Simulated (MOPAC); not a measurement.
# AM1 run of C3H3NO (oxazole)

Wanted: a structure relaxation of C3H3NO (oxazole). 

The calculation is run with MOPAC 23.2.5.

9 further runs of the same task are left out: 9 set aside as unsound or not needed.

## 1. The structure to begin with

C3H3NO has 8 atoms, charge 0, and is taken as a singlet. SMILES: `c1cocn1`. All atoms were displaced at random from a relaxed shape. The run starts from this shape.

Bond lengths: C1–C2 1.342 Å, C2–O3 1.360 Å, O3–C4 1.360 Å, C1–N5 1.372 Å, C4–N5 1.280 Å, C1–H6 1.063 Å, C2–H7 1.100 Å, C4–H8 1.086 Å. Some angles: C1–C2–O3 109.2°, C2–C1–N5 108.3°, C2–O3–C4 102.9°, O3–C4–N5 114.5°, C1–N5–C4 105.1°, C1–C2–H7 136.2°, O3–C2–H7 114.6°, C2–C1–H6 128.9°, N5–C1–H6 122.7°, O3–C4–H8 116.7°.

## 2. A structure relaxation at AM1

File calc.mop:

```
AM1 MULLIK EF GRADIENTS GNORM=0.05 CYCLES=300 DISP AUX(PRECISION=6) T=10M THREADS=1
C3H3NO optimise

C -0.074144 1 0.937763 1 0.388219 1
C 0.986397 1 0.203249 1 0.017383 1
O 0.554632 1 -0.991059 1 -0.468200 1
C -0.796002 1 -0.902936 1 -0.335962 1
N -1.208205 1 0.195435 1 0.175984 1
H -0.095687 1 1.910594 1 0.814943 1
H 2.078605 1 0.335327 1 0.003941 1
H -1.375189 1 -1.763348 1 -0.659544 1
```

Started as:

```console
mopac calc.mop
```

Q: Predict the results. Wanted: total energy at the end; dipole moment; HOMO energy; LUMO energy; HOMO–LUMO gap; heat of formation.

Computed results:

At AM1:

| quantity | value |
| --- | --- |
| total energy at the end | -34.95223 Eh |
| dipole moment | 1.46 D |
| HOMO energy | -9.89 eV |
| LUMO energy | 0.31 eV |
| HOMO–LUMO gap | 10.20 eV |
| heat of formation | 12.4 kcal/mol |

What this shows: At the final geometry: Bond lengths: C1–C2 1.387 Å, C2–O3 1.396 Å, O3–C4 1.403 Å, C1–N5 1.405 Å, C4–N5 1.328 Å, C1–H6 1.090 Å, C2–H7 1.083 Å, C4–H8 1.090 Å. Some angles: C1–C2–O3 107.6°, C2–C1–N5 109.1°, C2–O3–C4 105.1°, O3–C4–N5 112.4°, C1–N5–C4 105.8°, C1–C2–H7 136.9°, O3–C2–H7 115.5°, C2–C1–H6 129.9°, N5–C1–H6 121.0°, O3–C4–H8 116.1°. The optimisation took 18 steps and changed the energy by -0.419 eV. The measured dipole moment is 1.50 D (NIST CCCBDB); the computed value is 0.04 D (2.8 %) too low. The measured heat of formation at 298 K is -3.7 kcal/mol (CRC Handbook of Chemistry and Physics); the method is off by +16.1 kcal/mol.

**Sources of the measured values.**

NIST CCCBDB quotes, for the gas: dipole moment 1.5 D.

CRC Handbook of Chemistry and Physics quotes, for the gas at 298.15 K: heat of formation -3.7 kcal/mol.

The MOPAC run behind this (8 atoms in its input) took 0.08 s on one thread of Intel Xeon Platinum 8259CL (Skylake/Cascade Lake). The host was shared with other jobs.
